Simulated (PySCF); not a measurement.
## Working out the ionisation energy of O

O [He] 2s2 2p4 (3P) → O⁺ [He] 2s2 2p3 (4S). Calculation: PySCF 2.14, in def2-TZVPPD (6s4p3d1f, 40 functions); the non-relativistic Hamiltonian (point nucleus). Frozen: nothing. Energies in hartree (1 hartree = 27.21139 eV):

```json
{"part": "UHF", "O (lower)": "-74.815953", "O⁺ (upper)": "-74.374048"}
{"part": "CCSD correlation", "O (lower)": "-0.177689", "O⁺ (upper)": "-0.129731"}
{"part": "(T)", "O (lower)": "-0.003157", "O⁺ (upper)": "-0.001647"}
```

Problem. What does Hartree-Fock give?

Solution. (-74.374048) − (-74.815953) = 0.441905 hartree = 12.025 eV.

Problem. What do CCSD and CCSD(T) give?

Solution. The CCSD correlation energies differ by 0.047958 hartree = 1.305 eV and the triples by 0.001510 hartree = 0.041 eV, so CCSD gives 13.330 eV and CCSD(T) 13.371 eV.

Measured between the centres of the two terms (NIST): 13.608 eV, so CCSD(T) (valence and next inner shell) is off by -0.237 eV.

What remains against the reference includes basis incompleteness and higher excitations.
